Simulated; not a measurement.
**N2 (singlet): correlated methods under varied settings at distance N1–N2 = 2.972 Å**

What do other methods and options give for N2 (singlet) at this geometry, and how long do they take?

Method: the settings change from run to run; program: unnamed code, Gaussian basis.

10 further runs of the same task are left out: 8 that didn't finish, 2 set aside as unsound or not needed.

### 1 The geometry

The geometry derives from a PBE0/def2-TZVP stationary point (not a proven minimum). One bond is set to the value named and the two fragments are kept rigid.

2 atoms, charge 0, spin multiplicity 1.

Atoms are counted from 1 here; the program's logs count them from 0.

No contacts short enough for the rule that draws bonds.

### 2 HF/cc-pVTZ

in.yaml reads:

```yaml
crystal:
  periodic: [false, false, false]
  atoms:
    - {symbol: N, position_ang: [0.000000, 0.000000, 0.000000]}
    - {symbol: N, position_ang: [0.000000, 0.000000, 2.972000]}
basis:
  gaussian: {orbitals: cc-pVTZ}
magnetization: {spin_polarized: false}
hamiltonian: {xc: hf}
scf: {lower_state_search: off}
output: {orbitals: {seedname: orbitals}}
```

Launch:

```console
dft run in.yaml --threads 1 --pin off --events-out ev --progress --plain --max-ram 2393MiB
```

The log of the run:

```text
Functional definition: HF
  name "HF"
  cite "Fock, Z. Phys. 61, 126 (1930) doi:10.1007/BF01340294"
  parent pbe
  exchange = exact_x
  correlation = 0
these checks for a lower state are left out or cut short: stability, starts, cluster_reference, orbital_swaps, neighbouring_geometries, increment
438 factors; their error is unknown
mean field evaluation 1: about -2939.5822 eV, gradient 4.0e0 eV
mean field evaluation 2: about -2939.6490 eV, gradient 1.5e0 eV
mean field evaluation 4: about -2939.6602 eV, gradient 5.9e-2 eV
mean field evaluation 8: about -2939.6787 eV, gradient 2.2e-3 eV
mean field evaluation 16: about -2939.6000 eV, gradient 4.1e0 eV
mean field -2948.07065898 eV, -108.3395984435 hartree, gradient 5.4e-6 eV, S^2 0.000000; 0 other end points of the search recorded, 0 dependent functions left out
reference -2948.07065898 eV, -108.3395984435 hartree; 7, 7 occupied and 53, 53 virtual orbitals, 438 factors
Total energy: -2948.07065898 eV, -108.3395984435 hartree
Checks for a lower state left out: stability, starts, cluster_reference, orbital_swaps, neighbouring_geometries, increment
```

Wall time 0.15 s (1 thread of Intel Xeon Platinum 8488C, shared host).

### 3 MP2 on RHF/cc-pVTZ

Changes to in.yaml since step 2:

```diff
@@ -8,4 +8,4 @@
 magnetization: {spin_polarized: false}
-hamiltonian: {xc: hf}
-scf: {lower_state_search: off}
-output: {orbitals: {seedname: orbitals}}
+hamiltonian: {pseudopotentials: {relativity: none}}
+correlation: {method: mp2, electrons: valence}
+output: {forces: true}
```

Launched as before.

The log of the run (excerpt; [...] marks lines left out):

```text
Functional definition: HF
  name "HF"
  cite "Fock, Z. Phys. 61, 126 (1930) doi:10.1007/BF01340294"
  parent pbe
[...]
352 factors; integrals over basis functions are off by at most 5.9e-4 eV
[...]
mean field -2948.07074857 eV, -108.3396017357 hartree, gradient 7.4e-6 eV, S^2 0.000000; 22 other end points of the search recorded, 0 dependent functions left out; unrestricted orbitals would lower it
[...]
unrestricted determinant -2957.48986294 eV, -108.6857478045 hartree, S^2 3.0193
2 core orbitals not correlated: weight in the atoms' cores, before any rotation towards them, 1.000 or more for the frozen orbitals, at most 0.000 for the correlated occupied ones
reference -2948.07074857 eV, -108.3396017357 hartree; 5, 5 occupied and 53, 53 virtual orbitals, 352 factors
second order -10.15053559 eV of doubles, -0.00000000 eV of singles
[...]
Total energy: -2958.22128416 eV, -108.7126270383 hartree
Atom 0 at     0.000000     0.000000     0.000000 Å, force     0.000000     0.000000     0.396703 eV/Å
Atom 1 at     0.000000     0.000000     2.972000 Å, force    -0.000000     0.000000    -0.396703 eV/Å
Dipole moment:     0.000000    -0.000000    -0.000000 e Å
```

It took 1.4 s on 1 thread of Intel Xeon Platinum 8488C, shared host.

### 4 CISD/cc-pVTZ

in.yaml reads:

```yaml
crystal:
  periodic: [false, false, false]
  atoms:
    - {symbol: N, position_ang: [0.000000, 0.000000, 0.000000]}
    - {symbol: N, position_ang: [0.000000, 0.000000, 2.972000]}
basis:
  gaussian: {orbitals: cc-pVTZ}
correlation: {active_space: {ras: {orbitals: [5, 0, 53], electrons: 10, max_holes: 2, max_particles: 2}, fixed_orbitals: true}}
accuracy: high
```

The command is unchanged.

The log of the run (excerpt; [...] marks lines left out):

```text
Functional definition: HF
  name "HF"
  cite "Fock, Z. Phys. 61, 126 (1930) doi:10.1007/BF01340294"
  parent pbe
[...]
726 factors; integrals over basis functions are off by at most 2.2e-9 eV
[...]
mean field -2948.07074434 eV, -108.3396015805 hartree, gradient 9.5e-9 eV, S^2 0.000000; 21 other end points of the search recorded, 0 dependent functions left out
reference -2948.07074434 eV, -108.3396015805 hartree; 7, 7 occupied and 53, 53 virtual orbitals, 726 factors
state -2958.13485520 eV, -108.7094508328 hartree
Total energy: -2958.13485520 eV, -108.7094508328 hartree
```

Wall time 3.3 s (1 thread of Intel Xeon Platinum 8488C, shared host).

From the report: 24,658 determinants.

### 5 CISD/cc-pVTZ

in.yaml reads:

```yaml
crystal:
  periodic: [false, false, false]
  atoms:
    - {symbol: N, position_ang: [0.000000, 0.000000, 0.000000]}
    - {symbol: N, position_ang: [0.000000, 0.000000, 2.972000]}
basis:
  gaussian: {orbitals: cc-pVTZ}
correlation: {active_space: {ras: {orbitals: [7, 0, 53], electrons: 14, max_holes: 2, max_particles: 2}, fixed_orbitals: true}}
```

Launched as before.

The log of the run (excerpt; [...] marks lines left out):

```text
Functional definition: HF
  name "HF"
  cite "Fock, Z. Phys. 61, 126 (1930) doi:10.1007/BF01340294"
  parent pbe
[...]
352 factors; integrals over basis functions are off by at most 5.9e-4 eV
[...]
mean field -2948.07074857 eV, -108.3396017357 hartree, gradient 7.4e-6 eV, S^2 0.000000; 22 other end points of the search recorded, 0 dependent functions left out
reference -2948.07074857 eV, -108.3396017357 hartree; 7, 7 occupied and 53, 53 virtual orbitals, 352 factors
state -2958.55381513 eV, -108.7248473262 hartree
Total energy: -2958.55381513 eV, -108.7248473262 hartree
```

Wall time 4 s (1 thread of Intel Xeon Platinum 8488C, shared host).

From the report: 49,134 determinants.

### 6 CCSD on RHF/cc-pVTZ

in.yaml reads:

```yaml
crystal:
  periodic: [false, false, false]
  atoms:
    - {symbol: N, position_ang: [0.000000, 0.000000, 0.000000]}
    - {symbol: N, position_ang: [0.000000, 0.000000, 2.972000]}
basis:
  gaussian: {orbitals: cc-pVTZ}
magnetization: {spin_polarized: false}
correlation: {method: ccsd, electrons: outside_noble_gas}
scf: {lower_state_search: full}
```

Launched as before.

The log of the run (excerpt; [...] marks lines left out):

```text
Functional definition: HF
  name "HF"
  cite "Fock, Z. Phys. 61, 126 (1930) doi:10.1007/BF01340294"
  parent pbe
[...]
352 factors; integrals over basis functions are off by at most 5.9e-4 eV
[...]
mean field -2948.07074857 eV, -108.3396017357 hartree, gradient 7.4e-6 eV, S^2 0.000000; 24 other end points of the search recorded, 0 dependent functions left out; unrestricted orbitals would lower it
[...]
determinant -2948.07074857 eV, -108.3396017357 hartree, with singles and doubles -2959.85253315 eV, -108.7725743331 hartree
determinant -2948.02962987 eV, -108.3380906514 hartree, with singles and doubles -2959.80383437 eV, -108.7707846861 hartree
determinant -2946.57049407 eV, -108.2844683999 hartree, with singles and doubles -2958.40025466 eV, -108.7192040831 hartree
determinant -2946.44393985 eV, -108.2798176181 hartree, with singles and doubles -2958.27593505 eV, -108.7146354218 hartree
[...]
determinant -2948.02962987 eV, -108.3380906514 hartree, with singles and doubles -2960.03253714 eV, -108.7791893577 hartree
determinant -2939.67878825 eV, -108.0312028824 hartree, with singles and doubles -2966.75898744 eV, -109.0263818469 hartree
unrestricted determinant -2960.62100561 eV, -108.8008151750 hartree, S^2 3.0031
2 core orbitals not correlated: weight in the atoms' cores, before any rotation towards them, 1.000 or more for the frozen orbitals, at most 0.000 for the correlated occupied ones
reference -2939.67878825 eV, -108.0312028824 hartree; 5, 5 occupied and 53, 53 virtual orbitals, 352 factors
second order -51.29356622 eV of doubles, -0.00000000 eV of singles
cycle   1  -15.82876695 eV  change     2.9e0 eV  update   2.4e-1
[...]
cycle  50  -27.08020531 eV  change   -3.3e-6 eV  update   1.5e-7
WARN: the results are in doubt because among natural orbitals full CI differs from the method by +4.789 eV
Total energy: -2966.75899356 eV, -109.0263820717 hartree
In doubt: among natural orbitals full CI differs from the method by +4.789 eV
```

Wall time 7 s (1 thread of Intel Xeon Platinum 8488C, shared host).

From the report: correlation -27.0802 eV; T1 0.067; largest double amplitude 0.82. The program marks this result as in doubt; its last lines say why.

### 7 The runs in one table

 † marks a result that the program doubts.

```
                level         correlated  functions  energy (eV)    time
           HF/cc-pVTZ                            60   -2948.0707  0.15 s
   MP2 on RHF/cc-pVTZ            valence         60   -2958.2213   1.4 s
         CISD/cc-pVTZ  outside noble gas         60   -2958.1349   3.3 s
         CISD/cc-pVTZ                all         60   -2958.5538     4 s
CCSD on RHF/cc-pVTZ †  outside noble gas         60   -2966.7590     7 s
```

### 8 Results

| quantity | value |
| --- | --- |
| runs | 5 |
| quickest | HF/cc-pVTZ, 0.15 s |
| slowest | CCSD on RHF/cc-pVTZ †, 7 s |

Total energies in different bases, with other cores or another treatment of relativity can't be set against each other. CCSD on RHF/cc-pVTZ † took 47 times as long as HF/cc-pVTZ; the jobs differ in more than the method.
